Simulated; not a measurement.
According to the unnamed program at the r²SCAN level (PAW), SiC in the wurtzite structure (P6_3mc) relaxes to a = 3.075 Å, c = 5.048 Å. Si has 4 nearest neighbours from 1.88 Å (tetrahedral); C has 4 nearest neighbours from 1.88 Å (tetrahedral). Its formation energy from the elements is -0.30 eV/atom, with no fitted shifts.

It is gapped at this level: 2.65 eV (indirect). The valence maximum lies at Γ and the conduction minimum at K (2 equivalent valleys). HSE06 on the same cell gives 3.16 eV. The electron mass is 0.26, 0.43, 0.43 mₑ (principal values).

An equation-of-state fit gives a bulk modulus of 228 GPa. The relaxed-ion elastic constants in GPa are C11 = 533, C12 = 107, C13 = 49.1, C33 = 575, C44 = 165. The elastic constants imply a Debye temperature near 1190 K. Perturbation theory gives ε∞ = 6.48 (xx = yy), 6.81 (zz). Letting the ions move raises it to ε0 = 9.64 (xx = yy), 10.7 (zz). Born charges are Si +2.75, C -2.75 e. The phonon dispersion is stable (no imaginary branch). Without the LO–TO term the highest mode at Γ lies at 25.37 THz. Bader charges are Si +2.88, C -2.88 e.

Measured, for comparison: gap (eV) 3.33 [temperature not stated; as given in Daiki Deguchi, Kazunori Sato, Hiori Kino et al., Japanese Journal of Applied Physics (2016), arXiv:1512.06930] against 2.65; HSE06 3.16; a (Å) 3.076 [room temperature; as given in Beate Paulus, Fa-Jian Shi, Hermann Stoll, Journal of Physics Condensed Matter (1997), arXiv:cond-mat/9701136] against 3.075; c (Å) 5.048 [room temperature; as given in Beate Paulus, Fa-Jian Shi, Hermann Stoll, Journal of Physics Condensed Matter (1997), arXiv:cond-mat/9701136] against 5.048. The calculation is for a static lattice.

The cell was relaxed with r²SCAN under the symmetry of its start. The references are the lowest solids computed at this level, not always the standard phases.

Potentials: the later of the program's two PAW sets.
